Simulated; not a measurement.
# NH3 (triplet): B3LYP, wB97X-V, wB97M-V over a scan of the distance H1–H2 along a hydrogen transfer, 6-31G, part 2 of 3

Gaussian basis; 6-31G, all electrons in the functionals.

**12. wB97X-V, 0.745 Å**

Input file in.yaml:

```yaml
crystal:
  periodic: [false, false, false]
  atoms:
    - {symbol: H, position_ang: [-2.097468, 0.059434, 0.000000]}
    - {symbol: H, position_ang: [-1.352468, 0.059434, 0.000000]}
    - {symbol: N, position_ang: [0.213532, 0.059434, 0.000000]}
    - {symbol: H, position_ang: [0.482614, -0.944792, 0.000000]}
basis:
  gaussian: {orbitals: 6-31G}
magnetization: {spin_polarized: true, initial_magnetization: 2}
hamiltonian: {xc: {name: wB97X-V}}
```

Run with:

```console
dft run in.yaml --threads 1 --pin off --events-out ev --progress --plain --max-ram 2393MiB
```

The log of the run, shortened:

```text
Functional definition: wB97X-V
  name "wB97X-V"
  cite "Mardirossian & Head-Gordon, Phys. Chem. Chem. Phys. 16, 9904 (2014) doi:10.1039/C3CP54374A"
  cite "Becke, J. Chem. Phys. 107, 8554 (1997) doi:10.1063/1.475007"
  cite "Vydrov & Van Voorhis, J. Chem. Phys. 133, 244103 (2010) doi:10.1063/1.3521275"
[...]
      + integral(e_c_pw_opposite_spin*poly(b97_u_opposite, cos0, cos1)) + vv10(b, c)
228 factors; integrals over basis functions are off by at most 1.2e-3 eV
78 factors; integrals over basis functions are off by at most 7.0e-6 eV
[...]
mean field -1533.03516737 eV, -56.3380032723 hartree, gradient 7.0e-5 eV, S^2 2.006775; 0 other end points of the search recorded, 0 dependent functions left out
reference -1533.03516683 eV, -56.3380032525 hartree; 6, 4 occupied and 9, 11 virtual orbitals, 228 factors
Total energy: -1533.03516683 eV, -56.3380032525 hartree
```

Run time: 2.5 s. Hardware: 1 thread of Intel Xeon Platinum 8259CL at 2.50GHz, shared host.

From the report: ⟨S²⟩ of the determinant 2.007 (pure triplet: 2.00).

**13. wB97X-V, 0.820 Å**

Input file in.yaml:

```yaml
crystal:
  periodic: [false, false, false]
  atoms:
    - {symbol: H, position_ang: [-2.101907, 0.059434, 0.000000]}
    - {symbol: H, position_ang: [-1.281907, 0.059434, 0.000000]}
    - {symbol: N, position_ang: [0.209093, 0.059434, 0.000000]}
    - {symbol: H, position_ang: [0.478175, -0.944792, 0.000000]}
basis:
  gaussian: {orbitals: 6-31G}
magnetization: {spin_polarized: true, initial_magnetization: 2}
hamiltonian: {xc: {name: wB97X-V}}
```

The command is unchanged.

The log of the run, shortened:

```text
Functional definition: wB97X-V
  name "wB97X-V"
  cite "Mardirossian & Head-Gordon, Phys. Chem. Chem. Phys. 16, 9904 (2014) doi:10.1039/C3CP54374A"
  cite "Becke, J. Chem. Phys. 107, 8554 (1997) doi:10.1063/1.475007"
  cite "Vydrov & Van Voorhis, J. Chem. Phys. 133, 244103 (2010) doi:10.1063/1.3521275"
[...]
      + integral(e_c_pw_opposite_spin*poly(b97_u_opposite, cos0, cos1)) + vv10(b, c)
228 factors; integrals over basis functions are off by at most 1.0e-3 eV
78 factors; integrals over basis functions are off by at most 8.0e-6 eV
[...]
mean field -1532.95216281 eV, -56.3349529109 hartree, gradient 1.6e-5 eV, S^2 2.008968; 0 other end points of the search recorded, 0 dependent functions left out
reference -1532.95216230 eV, -56.3349528921 hartree; 6, 4 occupied and 9, 11 virtual orbitals, 228 factors
Total energy: -1532.95216230 eV, -56.3349528921 hartree
```

Run time: 1.8 s. Hardware: 1 thread of Intel Xeon Platinum 8259CL at 2.50GHz, shared host.

From the report: ⟨S²⟩ of the determinant 2.009 (pure triplet: 2.00).

From 0.745 Å: +8.0 kJ/mol.

**14. wB97X-V, 0.895 Å**

Input file in.yaml:

```yaml
crystal:
  periodic: [false, false, false]
  atoms:
    - {symbol: H, position_ang: [-2.106345, 0.059434, 0.000000]}
    - {symbol: H, position_ang: [-1.211345, 0.059434, 0.000000]}
    - {symbol: N, position_ang: [0.204655, 0.059434, 0.000000]}
    - {symbol: H, position_ang: [0.473736, -0.944792, 0.000000]}
basis:
  gaussian: {orbitals: 6-31G}
magnetization: {spin_polarized: true, initial_magnetization: 2}
hamiltonian: {xc: {name: wB97X-V}}
```

Same command.

The log of the run, shortened:

```text
Functional definition: wB97X-V
  name "wB97X-V"
  cite "Mardirossian & Head-Gordon, Phys. Chem. Chem. Phys. 16, 9904 (2014) doi:10.1039/C3CP54374A"
  cite "Becke, J. Chem. Phys. 107, 8554 (1997) doi:10.1063/1.475007"
  cite "Vydrov & Van Voorhis, J. Chem. Phys. 133, 244103 (2010) doi:10.1063/1.3521275"
[...]
      + integral(e_c_pw_opposite_spin*poly(b97_u_opposite, cos0, cos1)) + vv10(b, c)
228 factors; integrals over basis functions are off by at most 8.3e-4 eV
78 factors; integrals over basis functions are off by at most 4.8e-6 eV
[...]
mean field -1532.79424168 eV, -56.3291494165 hartree, gradient 1.5e-5 eV, S^2 2.012589; 0 other end points of the search recorded, 0 dependent functions left out
reference -1532.79424122 eV, -56.3291493995 hartree; 6, 4 occupied and 9, 11 virtual orbitals, 228 factors
Total energy: -1532.79424122 eV, -56.3291493995 hartree
```

Wall time 1.5 s (1 thread of Intel Xeon Platinum 8259CL at 2.50GHz, shared host).

From the report: ⟨S²⟩ of the determinant 2.013 (pure triplet: 2.00).

From 0.745 Å: +23.2 kJ/mol.

**15. wB97X-V, 0.970 Å**

Input file in.yaml:

```yaml
crystal:
  periodic: [false, false, false]
  atoms:
    - {symbol: H, position_ang: [-2.110784, 0.059434, 0.000000]}
    - {symbol: H, position_ang: [-1.140784, 0.059434, 0.000000]}
    - {symbol: N, position_ang: [0.200216, 0.059434, 0.000000]}
    - {symbol: H, position_ang: [0.469298, -0.944792, 0.000000]}
basis:
  gaussian: {orbitals: 6-31G}
magnetization: {spin_polarized: true, initial_magnetization: 2}
hamiltonian: {xc: {name: wB97X-V}}
```

Same command.

The log of the run, shortened:

```text
Functional definition: wB97X-V
  name "wB97X-V"
  cite "Mardirossian & Head-Gordon, Phys. Chem. Chem. Phys. 16, 9904 (2014) doi:10.1039/C3CP54374A"
  cite "Becke, J. Chem. Phys. 107, 8554 (1997) doi:10.1063/1.475007"
  cite "Vydrov & Van Voorhis, J. Chem. Phys. 133, 244103 (2010) doi:10.1063/1.3521275"
[...]
      + integral(e_c_pw_opposite_spin*poly(b97_u_opposite, cos0, cos1)) + vv10(b, c)
228 factors; integrals over basis functions are off by at most 7.0e-4 eV
78 factors; integrals over basis functions are off by at most 4.3e-6 eV
[...]
mean field -1532.63989406 eV, -56.3234772459 hartree, gradient 1.7e-5 eV, S^2 2.016929; 0 other end points of the search recorded, 0 dependent functions left out
reference -1532.63989366 eV, -56.3234772314 hartree; 6, 4 occupied and 9, 11 virtual orbitals, 228 factors
Total energy: -1532.63989366 eV, -56.3234772314 hartree
```

It took 1.8 s on 1 thread of Intel Xeon Platinum 8259CL at 2.50GHz, shared host.

From the report: ⟨S²⟩ of the determinant 2.017 (pure triplet: 2.00).

From 0.745 Å: +38.1 kJ/mol.

**16. wB97X-V, 1.046 Å**

Input file in.yaml:

```yaml
crystal:
  periodic: [false, false, false]
  atoms:
    - {symbol: H, position_ang: [-2.115282, 0.059434, 0.000000]}
    - {symbol: H, position_ang: [-1.069282, 0.059434, 0.000000]}
    - {symbol: N, position_ang: [0.195718, 0.059434, 0.000000]}
    - {symbol: H, position_ang: [0.464799, -0.944792, 0.000000]}
basis:
  gaussian: {orbitals: 6-31G}
magnetization: {spin_polarized: true, initial_magnetization: 2}
hamiltonian: {xc: {name: wB97X-V}}
```

Launched as before.

The log of the run, shortened:

```text
Functional definition: wB97X-V
  name "wB97X-V"
  cite "Mardirossian & Head-Gordon, Phys. Chem. Chem. Phys. 16, 9904 (2014) doi:10.1039/C3CP54374A"
  cite "Becke, J. Chem. Phys. 107, 8554 (1997) doi:10.1063/1.475007"
  cite "Vydrov & Van Voorhis, J. Chem. Phys. 133, 244103 (2010) doi:10.1063/1.3521275"
[...]
      + integral(e_c_pw_opposite_spin*poly(b97_u_opposite, cos0, cos1)) + vv10(b, c)
228 factors; integrals over basis functions are off by at most 6.1e-4 eV
78 factors; integrals over basis functions are off by at most 4.0e-6 eV
[...]
mean field -1532.54325857 eV, -56.3199259573 hartree, gradient 6.5e-6 eV, S^2 2.019295; 0 other end points of the search recorded, 0 dependent functions left out
reference -1532.54325826 eV, -56.3199259460 hartree; 6, 4 occupied and 9, 11 virtual orbitals, 228 factors
Total energy: -1532.54325826 eV, -56.3199259460 hartree
```

It took 1.4 s on 1 thread of Intel Xeon Platinum 8259CL at 2.50GHz, shared host.

From the report: ⟨S²⟩ of the determinant 2.019 (pure triplet: 2.00).

From 0.745 Å: +47.5 kJ/mol.

**17. wB97X-V, 1.121 Å**

Input file in.yaml:

```yaml
crystal:
  periodic: [false, false, false]
  atoms:
    - {symbol: H, position_ang: [-2.119721, 0.059434, 0.000000]}
    - {symbol: H, position_ang: [-0.998721, 0.059434, 0.000000]}
    - {symbol: N, position_ang: [0.191279, 0.059434, 0.000000]}
    - {symbol: H, position_ang: [0.460361, -0.944792, 0.000000]}
basis:
  gaussian: {orbitals: 6-31G}
magnetization: {spin_polarized: true, initial_magnetization: 2}
hamiltonian: {xc: {name: wB97X-V}}
```

Same command.

The log of the run, shortened:

```text
Functional definition: wB97X-V
  name "wB97X-V"
  cite "Mardirossian & Head-Gordon, Phys. Chem. Chem. Phys. 16, 9904 (2014) doi:10.1039/C3CP54374A"
  cite "Becke, J. Chem. Phys. 107, 8554 (1997) doi:10.1063/1.475007"
  cite "Vydrov & Van Voorhis, J. Chem. Phys. 133, 244103 (2010) doi:10.1063/1.3521275"
[...]
      + integral(e_c_pw_opposite_spin*poly(b97_u_opposite, cos0, cos1)) + vv10(b, c)
228 factors; integrals over basis functions are off by at most 5.4e-4 eV
78 factors; integrals over basis functions are off by at most 3.8e-6 eV
[...]
mean field -1532.52387533 eV, -56.3192136365 hartree, gradient 5.9e-5 eV, S^2 2.017313; 0 other end points of the search recorded, 0 dependent functions left out
reference -1532.52387512 eV, -56.3192136286 hartree; 6, 4 occupied and 9, 11 virtual orbitals, 228 factors
Total energy: -1532.52387512 eV, -56.3192136286 hartree
```

Run time: 1.4 s. Hardware: 1 thread of Intel Xeon Platinum 8259CL at 2.50GHz, shared host.

From the report: ⟨S²⟩ of the determinant 2.017 (pure triplet: 2.00).

From 0.745 Å: +49.3 kJ/mol.

**18. wB97X-V, 1.196 Å**

Input file in.yaml:

```yaml
crystal:
  periodic: [false, false, false]
  atoms:
    - {symbol: H, position_ang: [-2.124160, 0.059434, 0.000000]}
    - {symbol: H, position_ang: [-0.928160, 0.059434, 0.000000]}
    - {symbol: N, position_ang: [0.186840, 0.059434, 0.000000]}
    - {symbol: H, position_ang: [0.455922, -0.944792, 0.000000]}
basis:
  gaussian: {orbitals: 6-31G}
magnetization: {spin_polarized: true, initial_magnetization: 2}
hamiltonian: {xc: {name: wB97X-V}}
```

Same command.

The log of the run, shortened:

```text
Functional definition: wB97X-V
  name "wB97X-V"
  cite "Mardirossian & Head-Gordon, Phys. Chem. Chem. Phys. 16, 9904 (2014) doi:10.1039/C3CP54374A"
  cite "Becke, J. Chem. Phys. 107, 8554 (1997) doi:10.1063/1.475007"
  cite "Vydrov & Van Voorhis, J. Chem. Phys. 133, 244103 (2010) doi:10.1063/1.3521275"
[...]
      + integral(e_c_pw_opposite_spin*poly(b97_u_opposite, cos0, cos1)) + vv10(b, c)
228 factors; integrals over basis functions are off by at most 4.5e-4 eV
78 factors; integrals over basis functions are off by at most 3.6e-6 eV
[...]
mean field -1532.54527235 eV, -56.3199999625 hartree, gradient 4.7e-5 eV, S^2 2.012667; 0 other end points of the search recorded, 0 dependent functions left out
reference -1532.54527222 eV, -56.3199999576 hartree; 6, 4 occupied and 9, 11 virtual orbitals, 228 factors
Total energy: -1532.54527222 eV, -56.3199999576 hartree
```

It took 1.4 s on 1 thread of Intel Xeon Platinum 8259CL at 2.50GHz, shared host.

From the report: ⟨S²⟩ of the determinant 2.013 (pure triplet: 2.00).

From 0.745 Å: +47.3 kJ/mol.

**19. wB97X-V, 1.271 Å**

Input file in.yaml:

```yaml
crystal:
  periodic: [false, false, false]
  atoms:
    - {symbol: H, position_ang: [-2.128599, 0.059434, 0.000000]}
    - {symbol: H, position_ang: [-0.857599, 0.059434, 0.000000]}
    - {symbol: N, position_ang: [0.182401, 0.059434, 0.000000]}
    - {symbol: H, position_ang: [0.451483, -0.944792, 0.000000]}
basis:
  gaussian: {orbitals: 6-31G}
magnetization: {spin_polarized: true, initial_magnetization: 2}
hamiltonian: {xc: {name: wB97X-V}}
```

The command is unchanged.

The log of the run, shortened:

```text
Functional definition: wB97X-V
  name "wB97X-V"
  cite "Mardirossian & Head-Gordon, Phys. Chem. Chem. Phys. 16, 9904 (2014) doi:10.1039/C3CP54374A"
  cite "Becke, J. Chem. Phys. 107, 8554 (1997) doi:10.1063/1.475007"
  cite "Vydrov & Van Voorhis, J. Chem. Phys. 133, 244103 (2010) doi:10.1063/1.3521275"
[...]
      + integral(e_c_pw_opposite_spin*poly(b97_u_opposite, cos0, cos1)) + vv10(b, c)
228 factors; integrals over basis functions are off by at most 3.5e-4 eV
78 factors; integrals over basis functions are off by at most 3.4e-6 eV
[...]
mean field -1532.52607238 eV, -56.3192943765 hartree, gradient 1.4e-5 eV, S^2 2.008342; 0 other end points of the search recorded, 0 dependent functions left out
reference -1532.52607232 eV, -56.3192943745 hartree; 6, 4 occupied and 9, 11 virtual orbitals, 228 factors
Total energy: -1532.52607232 eV, -56.3192943745 hartree
```

It took 1.4 s on 1 thread of Intel Xeon Platinum 8259CL at 2.50GHz, shared host.

From the report: ⟨S²⟩ of the determinant 2.008 (pure triplet: 2.00).

From 0.745 Å: +49.1 kJ/mol.

**20. wB97M-V, 0.693 Å**

Input file in.yaml:

```yaml
crystal:
  periodic: [false, false, false]
  atoms:
    - {symbol: H, position_ang: [-2.094390, 0.059434, 0.000000]}
    - {symbol: H, position_ang: [-1.401390, 0.059434, 0.000000]}
    - {symbol: N, position_ang: [0.216610, 0.059434, 0.000000]}
    - {symbol: H, position_ang: [0.485692, -0.944792, 0.000000]}
basis:
  gaussian: {orbitals: 6-31G}
magnetization: {spin_polarized: true, initial_magnetization: 2}
hamiltonian: {xc: {name: wB97M-V}}
output: {orbitals: {seedname: orbitals}}
```

Launched as before.

The log of the run, shortened:

```text
Functional definition: wB97M-V
  name "wB97M-V"
  cite "Mardirossian & Head-Gordon, J. Chem. Phys. 144, 214110 (2016) doi:10.1063/1.4952647"
  cite "Becke, J. Chem. Phys. 107, 8554 (1997) doi:10.1063/1.475007"
  cite "Vydrov & Van Voorhis, J. Chem. Phys. 133, 244103 (2010) doi:10.1063/1.3521275"
  # Of w^i u^j: cxij and so on, Table III.
[...]
  gx(w, u) = 1 - cx + cx01*u + cx10*w
[...]
228 factors; integrals over basis functions are off by at most 1.3e-3 eV
78 factors; integrals over basis functions are off by at most 7.4e-6 eV
[...]
mean field -1532.64459515 eV, -56.3236500079 hartree, gradient 3.6e-5 eV, S^2 2.006129; 0 other end points of the search recorded, 0 dependent functions left out
reference -1532.64461298 eV, -56.3236506633 hartree; 6, 4 occupied and 9, 11 virtual orbitals, 228 factors
Total energy: -1532.64461298 eV, -56.3236506633 hartree
```

It took 1.4 s on 1 thread of Intel Xeon Platinum 8259CL at 2.50GHz, shared host.

From the report: ⟨S²⟩ of the determinant 2.006 (pure triplet: 2.00).

**21. wB97M-V, 0.745 Å**

Input file in.yaml:

```yaml
crystal:
  periodic: [false, false, false]
  atoms:
    - {symbol: H, position_ang: [-2.097468, 0.059434, 0.000000]}
    - {symbol: H, position_ang: [-1.352468, 0.059434, 0.000000]}
    - {symbol: N, position_ang: [0.213532, 0.059434, 0.000000]}
    - {symbol: H, position_ang: [0.482614, -0.944792, 0.000000]}
basis:
  gaussian: {orbitals: 6-31G}
magnetization: {spin_polarized: true, initial_magnetization: 2}
hamiltonian: {xc: {name: wB97M-V}}
output: {orbitals: {seedname: orbitals}}
```

Same command.

The log of the run, shortened:

```text
Functional definition: wB97M-V
  name "wB97M-V"
  cite "Mardirossian & Head-Gordon, J. Chem. Phys. 144, 214110 (2016) doi:10.1063/1.4952647"
  cite "Becke, J. Chem. Phys. 107, 8554 (1997) doi:10.1063/1.475007"
  cite "Vydrov & Van Voorhis, J. Chem. Phys. 133, 244103 (2010) doi:10.1063/1.3521275"
  # Of w^i u^j: cxij and so on, Table III.
[...]
  gx(w, u) = 1 - cx + cx01*u + cx10*w
[...]
228 factors; integrals over basis functions are off by at most 1.2e-3 eV
78 factors; integrals over basis functions are off by at most 7.0e-6 eV
[...]
mean field -1532.68100108 eV, -56.3249879010 hartree, gradient 4.1e-5 eV, S^2 2.006801; 0 other end points of the search recorded, 0 dependent functions left out
reference -1532.68101893 eV, -56.3249885573 hartree; 6, 4 occupied and 9, 11 virtual orbitals, 228 factors
Total energy: -1532.68101893 eV, -56.3249885573 hartree
```

Wall time 1.5 s (1 thread of Intel Xeon Platinum 8259CL at 2.50GHz, shared host).

From the report: ⟨S²⟩ of the determinant 2.007 (pure triplet: 2.00).

[end of part 2 of 3]
